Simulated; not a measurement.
# SiH₄O (singlet): correlated methods under varied settings at distance O1–H3 along a hydrogen transfer = 1.468 Å, part 2 of 2

Gaussian basis; the settings change from run to run.

## (7) CCSDT on UHF/STO-3G

The input, in.yaml:

```yaml
crystal:
  periodic: [false, false, false]
  atoms:
    - {symbol: O, position_ang: [-1.998018, 0.017219, 0.000000]}
    - {symbol: H, position_ang: [-2.247327, 0.943795, 0.000000]}
    - {symbol: H, position_ang: [-0.530018, 0.017219, 0.000000]}
    - {symbol: Si, position_ang: [1.113982, 0.017219, 0.000000]}
    - {symbol: H, position_ang: [1.726163, -0.857065, 1.090012]}
    - {symbol: H, position_ang: [1.726162, -0.857065, -1.090012]}
basis:
  gaussian: {orbitals: STO-3G}
magnetization: {spin_polarized: true, initial_magnetization: 0}
correlation: {method: ccsdt, electrons: valence}
scf: {lower_state_search: full}
output: {forces: true}
```

Started as:

```bash
> dft run in.yaml --threads 1 --pin off --events-out ev --progress --plain --max-ram 2393MiB
```

Output:

```text
Functional definition: HF
  name "HF"
  cite "Fock, Z. Phys. 61, 126 (1930) doi:10.1007/BF01340294"
  parent pbe
  exchange = exact_x
  correlation = 0
288 factors; integrals over basis functions are off by at most 5.5e-8 eV
mean field evaluation 1: about -9831.3173 eV, gradient 2.3e1 eV
mean field evaluation 2: about -9831.3707 eV, gradient 2.3e1 eV
mean field evaluation 4: about -9836.9976 eV, gradient 2.6e0 eV
mean field evaluation 8: about -9837.1742 eV, gradient 3.4e-4 eV
mean field evaluation 16: about -9839.1363 eV, gradient 2.6e0 eV
mean field evaluation 32: about -9838.8751 eV, gradient 3.3e-4 eV
mean field evaluation 64: about -9838.8751 eV, gradient 1.7e-6 eV
mean field evaluation 96: about -9839.4093 eV, gradient 1.0e-3 eV
mean field evaluation 128: about -9838.4642 eV, gradient 5.8e0 eV
mean field evaluation 160: about -9838.8751 eV, gradient 6.1e-4 eV
mean field evaluation 192: about -9839.3961 eV, gradient 3.2e-2 eV
mean field evaluation 224: about -9838.4058 eV, gradient 5.2e0 eV
mean field evaluation 256: about -9832.5694 eV, gradient 1.9e-3 eV
mean field evaluation 288: about -9835.2303 eV, gradient 1.0e-1 eV
mean field evaluation 320: about -9838.8067 eV, gradient 3.5e0 eV
mean field evaluation 352: about -9838.8081 eV, gradient 1.4e0 eV
mean field -9839.39615519 eV, -361.5911393211 hartree, gradient 3.0e-6 eV, S^2 0.954413; 14 other end points of the search recorded, 0 dependent functions left out
determinant -9839.39615519 eV, -361.5911393211 hartree, with singles and doubles -9841.93274330 eV, -361.6843572147 hartree
determinant -9838.87506048 eV, -361.5719894435 hartree, with singles and doubles -9841.27913142 eV, -361.6603374213 hartree
determinant -9837.16676085 eV, -361.5092105900 hartree, with singles and doubles -9842.00963479 eV, -361.6871829247 hartree
6 core orbitals not correlated: weight in the atoms' cores, before any rotation towards them, 1.000 or more for the frozen orbitals, at most 0.000 for the correlated occupied ones
reference -9839.39615519 eV, -361.5911393211 hartree; 7, 7 occupied and 5, 5 virtual orbitals, 288 factors
second order -1.60522651 eV of doubles, -0.00000000 eV of singles
cycle   1  -2.13244145 eV  change   -5.3e-1 eV  update   6.6e-2
cycle   2  -2.48810333 eV  change   -3.6e-1 eV  update   3.3e-2
cycle   3  -2.52991672 eV  change   -4.2e-2 eV  update   1.5e-2
cycle   4  -2.55134157 eV  change   -2.1e-2 eV  update   1.0e-2
cycle   5  -2.56444145 eV  change   -1.3e-2 eV  update   8.5e-3
cycle   6  -2.57039984 eV  change   -6.0e-3 eV  update   7.5e-3
cycle   7  -2.57592901 eV  change   -5.5e-3 eV  update   7.1e-3
cycle   8  -2.58337437 eV  change   -7.4e-3 eV  update   6.8e-3
cycle   9  -2.59585008 eV  change   -1.2e-2 eV  update   6.7e-3
cycle  10  -2.62192334 eV  change   -2.6e-2 eV  update   6.4e-3
cycle  11  -2.67893762 eV  change   -5.7e-2 eV  update   6.0e-3
cycle  12  -2.69588128 eV  change   -1.7e-2 eV  update   5.6e-3
cycle  13  -2.72367056 eV  change   -2.8e-2 eV  update   4.3e-3
cycle  14  -2.74888738 eV  change   -2.5e-2 eV  update   4.7e-3
cycle  15  -2.74202597 eV  change    6.9e-3 eV  update   3.9e-3
cycle  16  -2.74683988 eV  change   -4.8e-3 eV  update   1.3e-3
cycle  17  -2.74497886 eV  change    1.9e-3 eV  update   8.3e-4
cycle  18  -2.74589176 eV  change   -9.1e-4 eV  update   4.1e-4
cycle  19  -2.74609602 eV  change   -2.0e-4 eV  update   3.6e-4
cycle  20  -2.74596793 eV  change    1.3e-4 eV  update   2.6e-4
cycle  21  -2.74629753 eV  change   -3.3e-4 eV  update   1.4e-4
cycle  22  -2.74641848 eV  change   -1.2e-4 eV  update   4.5e-5
cycle  23  -2.74646531 eV  change   -4.7e-5 eV  update   3.0e-5
cycle  24  -2.74648713 eV  change   -2.2e-5 eV  update   1.5e-5
cycle  25  -2.74648798 eV  change   -8.4e-7 eV  update   1.4e-5
cycle  26  -2.74649941 eV  change   -1.1e-5 eV  update   8.8e-6
cycle  27  -2.74651724 eV  change   -1.8e-5 eV  update   9.9e-6
cycle  28  -2.74654170 eV  change   -2.4e-5 eV  update   7.6e-6
cycle  29  -2.74655462 eV  change   -1.3e-5 eV  update   5.7e-6
cycle  30  -2.74656005 eV  change   -5.4e-6 eV  update   2.7e-6
cycle  31  -2.74656366 eV  change   -3.6e-6 eV  update   3.1e-6
cycle  32  -2.74656580 eV  change   -2.1e-6 eV  update   1.0e-6
cycle  33  -2.74656759 eV  change   -1.8e-6 eV  update   8.0e-7
cycle  34  -2.74656828 eV  change   -6.9e-7 eV  update   3.7e-7
cycle  35  -2.74656976 eV  change   -1.5e-6 eV  update   4.5e-7
cycle  36  -2.74657030 eV  change   -5.4e-7 eV  update   2.2e-7
the calculation of the forces begins
Total energy: -9842.14272549 eV, -361.6920739180 hartree
Atom 0 at    -1.998018     0.017219     0.000000 Å, force     1.622718    -5.492690    -0.000000 eV/Å
Atom 1 at    -2.247327     0.943795     0.000000 Å, force    -0.760461     5.028925     0.000000 eV/Å
Atom 2 at    -0.530018     0.017219     0.000000 Å, force     0.334564     0.315855    -0.000000 eV/Å
Atom 3 at     1.113982     0.017219     0.000000 Å, force     0.489491    -1.648094    -0.000000 eV/Å
Atom 4 at     1.726163    -0.857065     1.090012 Å, force    -0.843156     0.898002    -0.450031 eV/Å
Atom 5 at     1.726162    -0.857065    -1.090012 Å, force    -0.843156     0.898002     0.450031 eV/Å
Dipole moment:     0.004180     0.364448     0.000000 e Å
```

Wall time 3 s (1 thread of Arm Neoverse V1, shared host).

From the report: ⟨S²⟩ of the determinant 0.954 (pure singlet: 0.00); correlation -2.7466 eV; T1 0.071; largest double amplitude 0.43. The determinant is far from a pure spin state, so its energy mixes those of several spin states (harmless only where they are near-degenerate, as at dissociation).

## (8) BCCD(T)/cc-pVDZ

in.yaml, as its differences from that of step 7:

```diff
@@ -10,5 +10,7 @@
 basis:
-  gaussian: {orbitals: STO-3G}
+  gaussian: {orbitals: cc-pVDZ}
 magnetization: {spin_polarized: true, initial_magnetization: 0}
-correlation: {method: ccsdt, electrons: valence}
+hamiltonian: {xc: {name: PBE0}}
+correlation: {method: bccd_t, electrons: outside_noble_gas}
+accuracy: high
 scf: {lower_state_search: full}
```

Same command.

Output:

```text
Functional definition: PBE0
  name "PBE0"
  cite "Adamo & Barone, J. Chem. Phys. 110, 6158 (1999) doi:10.1063/1.478522"
  cite "Perdew, Burke & Ernzerhof, Phys. Rev. Lett. 77, 3865 (1996) doi:10.1103/PhysRevLett.77.3865"
  parent pbe
  parameter a = 0.25
  parameter kappa = 0.804
  parameter beta = 0.06672455060314922
  exchange = (1 - a)*pbe_x(kappa = kappa, mu = beta*pi^2/3) + a*exact_x
  correlation = pbe_c(beta = beta)
1104 factors; integrals over basis functions are off by at most 6.1e-9 eV
mean field evaluation 1: about -9971.5089 eV, gradient 4.1e1 eV
mean field evaluation 2: about -9971.5923 eV, gradient 4.1e1 eV
mean field evaluation 4: about -9978.3246 eV, gradient 9.2e0 eV
mean field evaluation 8: about -9979.6461 eV, gradient 5.7e-1 eV
mean field evaluation 16: about -9979.6527 eV, gradient 1.4e-4 eV
mean field evaluation 32: about -9979.9573 eV, gradient 1.8e-1 eV
mean field evaluation 64: about -9979.9587 eV, gradient 1.4e-5 eV
mean field evaluation 96: about -9979.4270 eV, gradient 3.9e0 eV
mean field evaluation 128: about -9979.1098 eV, gradient 8.0e0 eV
mean field evaluation 160: about -9937.3409 eV, gradient 3.8e1 eV
mean field -9979.95868158 eV, -366.7567168892 hartree, gradient 1.9e-8 eV, S^2 0.685452; 7 other end points of the search recorded, 0 dependent functions left out
6 core orbitals not correlated: weight in the atoms' cores, before any rotation towards them, 1.000 or more for the frozen orbitals, at most 0.000 for the correlated occupied ones
reference -9958.21225686 eV, -365.9575505209 hartree; 7, 7 occupied and 39, 39 virtual orbitals, 1104 factors
second order -8.07496230 eV of doubles, -0.31483945 eV of singles
cycle   1  -8.66507715 eV  change   -2.7e-1 eV  update   8.0e-2
cycle   2  -8.91677644 eV  change   -2.5e-1 eV  update   3.4e-2
cycle   3  -9.02690583 eV  change   -1.1e-1 eV  update   1.4e-2
cycle   4  -9.03571112 eV  change   -8.8e-3 eV  update   7.0e-3
cycle   5  -9.03789662 eV  change   -2.2e-3 eV  update   5.4e-3
cycle   6  -9.03911135 eV  change   -1.2e-3 eV  update   4.4e-3
cycle   7  -9.04073044 eV  change   -1.6e-3 eV  update   3.7e-3
cycle   8  -9.04185127 eV  change   -1.1e-3 eV  update   2.9e-3
cycle   9  -9.04260067 eV  change   -7.5e-4 eV  update   2.0e-3
cycle  10  -9.04158957 eV  change    1.0e-3 eV  update   1.3e-3
cycle  11  -9.04207162 eV  change   -4.8e-4 eV  update   7.0e-4
cycle  12  -9.04208481 eV  change   -1.3e-5 eV  update   3.2e-4
cycle  13  -9.04204278 eV  change    4.2e-5 eV  update   1.4e-4
cycle  14  -9.04204649 eV  change   -3.7e-6 eV  update   7.7e-5
cycle  15  -9.04206028 eV  change   -1.4e-5 eV  update   4.0e-5
cycle  16  -9.04205693 eV  change    3.4e-6 eV  update   2.2e-5
cycle  17  -9.04206045 eV  change   -3.5e-6 eV  update   1.1e-5
cycle  18  -9.04205929 eV  change    1.2e-6 eV  update   5.3e-6
cycle  19  -9.04205778 eV  change    1.5e-6 eV  update   2.3e-6
cycle  20  -9.04205733 eV  change    4.5e-7 eV  update   1.4e-6
cycle  21  -9.04205747 eV  change   -1.5e-7 eV  update   8.0e-7
cycle  22  -9.04205741 eV  change    6.2e-8 eV  update   4.7e-7
cycle  23  -9.04205750 eV  change   -8.9e-8 eV  update   3.2e-7
cycle  24  -9.04205764 eV  change   -1.4e-7 eV  update   2.2e-7
cycle  25  -9.04205755 eV  change    8.6e-8 eV  update   1.5e-7
cycle  26  -9.04205761 eV  change   -5.6e-8 eV  update   1.1e-7
cycle  27  -9.04205760 eV  change    6.2e-9 eV  update   7.3e-8
cycle  28  -9.04205762 eV  change   -1.5e-8 eV  update   4.6e-8
cycle  29  -9.04205765 eV  change   -3.8e-8 eV  update   3.5e-8
cycle  30  -9.04205744 eV  change    2.1e-7 eV  update   1.2e-7
cycle  31  -9.04205739 eV  change    4.8e-8 eV  update   6.3e-8
cycle  32  -9.04205735 eV  change    4.0e-8 eV  update   2.6e-8
cycle  33  -9.04205734 eV  change    1.2e-8 eV  update   1.3e-8
cycle  34  -9.04205734 eV  change  -8.7e-10 eV  update   5.8e-9
cycle  35  -9.04205734 eV  change   4.4e-10 eV  update   3.1e-9
cycle  36  -9.04205734 eV  change  -9.6e-10 eV  update   1.6e-9
perturbative correction -0.23697141 eV, -0.0087085386 hartree
the calculation of the forces begins
mean field evaluation 192: about -9979.8720 eV, gradient 3.7e-1 eV
Total energy: -9967.49128561 eV, -366.2985485379 hartree
Atom 0 at    -1.998018     0.017219     0.000000 Å, force     1.450843    -1.652444    -0.000000 eV/Å
Atom 1 at    -2.247327     0.943795     0.000000 Å, force     0.343104     1.092624     0.000000 eV/Å
Atom 2 at    -0.530018     0.017219     0.000000 Å, force    -1.772613     0.721582     0.000000 eV/Å
Atom 3 at     1.113982     0.017219     0.000000 Å, force     0.525323    -0.998715    -0.000000 eV/Å
Atom 4 at     1.726163    -0.857065     1.090012 Å, force    -0.273328     0.418477     0.213820 eV/Å
Atom 5 at     1.726162    -0.857065    -1.090012 Å, force    -0.273328     0.418477    -0.213820 eV/Å
Dipole moment:     0.226800     0.363892    -0.000000 e Å
```

It took 61 s on 1 thread of Arm Neoverse V1, shared host; peak memory 0.48 GiB.

From the report: ⟨S²⟩ of the determinant 0.685 (pure singlet: 0.00); correlation -9.2790 eV; largest double amplitude 0.07. The determinant is far from a pure spin state, so its energy mixes those of several spin states (harmless only where they are near-degenerate, as at dissociation).

## (9) All runs side by side

| level | correlated | functions | energy (eV) | time |
| --- | --- | --- | --- | --- |
| CCSDT(Q)/B on UHF/STO-3G | valence | 18 | -9842.1585 | 4.1 s |
| BCCD/def2-mTZVP (on PBE0 orbitals) | outside noble gas | 58 | -9967.2638 | 6.5 s |
| BCCD on UHF/cc-pVDZ | outside noble gas | 52 | -9967.2995 | 7.5 s |
| MRCISD+Q(14,8)/6-31G | outside noble gas | 30 | -9961.7985 | 1.2 s |
| MRCISD+Q(relaxed)(2,3)/STO-3G | outside noble gas | 18 | -9842.1822 | 0.39 s |
| CCSDT on UHF/STO-3G | valence | 18 | -9842.1427 | 3 s |
| BCCD(T)/cc-pVDZ (on PBE0 orbitals) | outside noble gas | 52 | -9967.4913 | 61 s |

## (10) Outcome

What follows sums up all 2 parts.

| quantity | value |
| --- | --- |
| runs | 7 |
| quickest | MRCISD+Q(relaxed)(2,3)/STO-3G, 0.39 s |
| slowest | BCCD(T)/cc-pVDZ (on PBE0 orbitals), 61 s |

In words: Total energies in different bases, with other cores or another treatment of relativity can't be set against each other. BCCD(T)/cc-pVDZ (on PBE0 orbitals) took 157 times as long as MRCISD+Q(relaxed)(2,3)/STO-3G; the jobs differ in more than the method.
